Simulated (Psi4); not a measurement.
# revPBE/6-311+G(d,p) run of CHCl3 (SMILES ClC(Cl)Cl)

What is the vertical singlet–triplet gap of CHCl3 at revPBE/6-311+G**? 

The calculation is run with Psi4 1.11.

**The experiment to reproduce.**

From NIST CCCBDB, for the gas: dipole moment 1.01 D.

The results are compared with them further down.

## 1. The structure to begin with

CHCl3: 5 atoms, total charge 0, spin state singlet. SMILES: `ClC(Cl)Cl`. Geometry: relaxed at PBE0-D4/def2-TZVP.

Bond lengths: Cl1–C2 1.759 Å, C2–Cl3 1.759 Å, C2–Cl4 1.759 Å, C2–H5 1.085 Å. Angles: Cl1–C2–Cl3 111.2°, Cl1–C2–Cl4 111.2°, Cl3–C2–Cl4 111.1°, Cl1–C2–H5 107.7°, Cl3–C2–H5 107.7°, Cl4–C2–H5 107.7°.

## 2. Energy and forces at revPBE/6-311+G(d,p)

Input file job.in:

```
memory 2200 mb

molecule molecule1 {
  Cl    -0.671480     0.393200     1.545220
  C      0.050100     0.086910    -0.029470
  Cl     1.233860    -1.211460     0.056410
  Cl    -1.182490    -0.256800    -1.236530
  H      0.570000     0.988150    -0.335650
  symmetry c1
  no_reorient
  no_com
}

set globals {
  reference            rks
  puream               true
  e_convergence        1e-09
  d_convergence        1e-08
  scf_type             pk
  dft_radial_points    99
  dft_spherical_points 590
}

result, w = gradient("revpbe/6-311+G**", return_wfn=True)
oeprop(w, "MULLIKEN_CHARGES", "LOWDIN_CHARGES", "WIBERG_LOWDIN_INDICES")
print_variables()
```

Launch:

```sh
$ psi4 -n 1 job.in job.out
```

job.out (excerpt; [...] marks lines left out):

```text
[...]
  Running in c1 symmetry.
[...]
  Nuclear repulsion =  264.654464523761646
[...]
  Multiplicity = 1
[...]
  Nalpha       = 29
  Nbeta        = 29
[...]
    Number of basis functions: 118
[...]
   @RKS iter   1: -1418.94252510750948    1.78558e-01   4.58960e-03 ADIIS/DIIS
[...]
   @RKS iter  11: -1419.07362097152190    2.27374e-13   6.36845e-09 DIIS
[...]
    Orbital Energies [Eh]
    ---------------------
    Doubly Occupied:
       1A   -100.731816     2A   -100.731803     3A   -100.731802
       4A    -10.076382     5A     -9.214388     6A     -9.214377
       7A     -9.214354     8A     -7.036333     9A     -7.036319
      10A     -7.036318    11A     -7.023567    12A     -7.023553
      13A     -7.023552    14A     -7.023440    15A     -7.023426
      16A     -7.023425    17A     -0.883972    18A     -0.779818
      19A     -0.779802    20A     -0.600179    21A     -0.472927
      22A     -0.445771    23A     -0.445764    24A     -0.321515
      25A     -0.321515    26A     -0.294626    27A     -0.294619
      28A     -0.290738    29A     -0.275539
[...]
  @RKS Final Energy: -1419.07362097152190
   => Energetics <=
    Nuclear Repulsion Energy =            264.6544645237616464
    One-Electron Energy =               -2484.5006501658162961
    Two-Electron Energy =                 891.0083006892098183
    DFT Exchange-Correlation Energy =     -90.2357360186771871
    Empirical Dispersion Energy =           0.0000000000000000
    VV10 Nonlocal Energy =                  0.0000000000000000
    Total Energy =                      -1419.0736209715219047
[...]
 Multipole Moments:
 ------------------------------------------------------------------------------------
     Multipole            Electronic (a.u.)      Nuclear  (a.u.)        Total (a.u.)
 ------------------------------------------------------------------------------------
 L = 1.  Multiply by 2.5417464519 to convert [e a0] to [Debye]
 Dipole X            :         18.4885041          -18.2760516            0.2124526
 Dipole Y            :         32.0524139          -31.6839230            0.3684909
 Dipole Z            :        -10.8855220           10.7605352           -0.1249868
 Magnitude           :                                                    0.4433321
[...]
  -Total Gradient:
     Atom            X                  Y                   Z
    ------   -----------------  -----------------  -----------------
       1        0.006799461206    -0.005023628062    -0.016419961508
       2       -0.002528438796    -0.004351269299     0.001506227264
       3       -0.013758667364     0.012292184987    -0.000346410653
       4        0.012309704718     0.001991323252     0.013602314389
       5       -0.002825434839    -0.004905295270     0.001658873452
[...]
  Mulliken Charges: (a.u.)
   Center  Symbol    Alpha    Beta     Spin     Total
       1    CL     8.38241  8.38241  0.00000  0.23517
       2     C     3.52059  3.52059  0.00000 -1.04118
       3    CL     8.38245  8.38245  0.00000  0.23510
       4    CL     8.38245  8.38245  0.00000  0.23510
       5     H     0.33209  0.33209  0.00000  0.33581
   Total alpha = 29.00000, Total beta = 29.00000, Total charge =  0.00000
  Lowdin Charges: (a.u.)
   Center  Symbol    Alpha    Beta     Spin     Total
       1    CL     8.41507  8.41507  0.00000  0.16986
[...]
```

Wall time 18 s (1 thread of AMD EPYC 9R45 (Zen 5), shared host); peak memory 0.68 GiB.

## 3. The triplet, same level

Input file calc.inp:

```
memory 2.2 GB

molecule mol {
  0 3
  Cl    -1.26891330     0.74304031     2.92004260
  C      0.09467528     0.16423610    -0.05569023
  Cl     2.33165748    -2.28932761     0.10659945
  Cl    -2.23458225    -0.48528167    -2.33670304
  H      1.07714389     1.86733287    -0.63428657
  units bohr
  symmetry c1
  no_reorient
  no_com
}

set {
  reference uks
  puream true
  e_convergence 1e-09
  d_convergence 1e-08
  scf_type pk
  dft_radial_points 99
  dft_spherical_points 590
  maxiter 100
}

gradient('revpbe/6-311+G**')
print_variables()
```

Launch:

```sh
$ psi4 -n 1 calc.inp calc.out
```

calc.out (excerpt; [...] marks lines left out):

```text
[...]
  Running in c1 symmetry.
[...]
  Nuclear repulsion =  264.654464630443954
[...]
  Multiplicity = 3
[...]
  Nalpha       = 30
  Nbeta        = 28
[...]
    Number of basis functions: 118
[...]
   @UKS iter   1: -1418.67298742333446    4.48096e-01   5.56683e-03 ADIIS/DIIS
[...]
   @UKS iter  14: -1418.87163957952976   -5.91172e-12   5.22214e-09 DIIS
[...]
   @S^2 Observed:                2.002079129E+00
[...]
  @UKS Final Energy: -1418.87163957952976
   => Energetics <=
    Nuclear Repulsion Energy =            264.6544646304439539
    One-Electron Energy =               -2483.6175555573690872
    Two-Electron Energy =                 890.3108283836744477
    DFT Exchange-Correlation Energy =     -90.2193770362789991
    Empirical Dispersion Energy =           0.0000000000000000
    VV10 Nonlocal Energy =                  0.0000000000000000
    Total Energy =                      -1418.8716395795297558
[...]
 Multipole Moments:
 ------------------------------------------------------------------------------------
     Multipole            Electronic (a.u.)      Nuclear  (a.u.)        Total (a.u.)
 ------------------------------------------------------------------------------------
 L = 1.  Multiply by 2.5417464519 to convert [e a0] to [Debye]
 Dipole X            :         18.4381165          -18.2760516            0.1620648
 Dipole Y            :         31.9650591          -31.6839230            0.2811361
 Dipole Z            :        -10.8558627           10.7605352           -0.0953275
 Magnitude           :                                                    0.3382157
[...]
  -Total Gradient:
     Atom            X                  Y                   Z
    ------   -----------------  -----------------  -----------------
       1        0.028171404565    -0.017031906100    -0.065226641678
       2       -0.018374469399    -0.031868884460     0.010808138167
       3       -0.052438084892     0.050869285042    -0.002252099928
       4        0.049806720177     0.010470789770     0.052456106794
       5       -0.007168638229    -0.012436518413     0.004215354726
[...]
```

It took 27 s on 1 thread of AMD EPYC 9R45 (Zen 5), shared host; peak memory 0.68 GiB.

## 4. Outcome

At revPBE/6-311+G**:

```
                                        quantity           value
                           singlet: total energy  -1419.07362 Eh
                          singlet: dipole moment          1.13 D
                            singlet: HOMO energy        -7.50 eV
                            singlet: LUMO energy        -1.97 eV
                          singlet: HOMO–LUMO gap         5.53 eV
               singlet: largest force on an atom      0.950 eV/Å
                           triplet: total energy  -1418.87164 Eh
                          triplet: dipole moment          0.86 D
     triplet: HOMO energy (highest over α and β)        -2.21 eV
                                   triplet: ⟨S²⟩           2.002
               triplet: largest force on an atom      3.759 eV/Å
vertical energy of the triplet above the singlet        5.496 eV
```

In words: At this shape the triplet lies 5.50 eV (127 kcal/mol) above the singlet. The largest force (singlet) is 0.95 eV/Å: the shape isn't a stationary point for this species at this level. Mulliken charges (singlet) run from -1.04 on C2 to +0.34 on H5; in a basis this large or diffuse they mean little. At revPBE/6-311+G**: The measured dipole moment is 1.01 D (NIST CCCBDB); the computed value is 0.12 D (12 %) too high.
